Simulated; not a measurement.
Task: EuO (rock salt, Fm-3m) is relaxed with PBEsol (plane waves, PAW). What lattice parameters of the conventional cell result?

Result: a = 4.968 Å.

These are the values of the symmetrised cell.

Task: Is it a metal or does it have a gap at this level?

Result: No gap at this level.

Measured, for comparison: gap (eV) 1.12 [compiled measured gap; temperature not stated; sources disagree; as given in Manish Kothakonda, Aaron D. Kaplan, Eric B. Isaacs et al., ACS Materials Au (2022), arXiv:2208.02841] against 0.00 (no spin–orbit coupling); a (Å) 5.127 [0 K or low temperature; 10 K; as given in arXiv:1203.6771] against 4.968. The calculation is for a static lattice.

The PBEsol relaxation kept the symmetry of its start. Spin order of the final state: ferromagnetic, chosen from 4 collinear starts compared on coarse meshes (ties went to the first, and starts can fall back to one state), not a proven ground state. Textbook magnetic order: ferromagnetic. Caveat: open 4f shells can settle in a state that is not the lowest. No Hubbard U is applied. Spin–orbit coupling is left out wherever it is not named.

Potentials: the later of the program's two PAW sets.
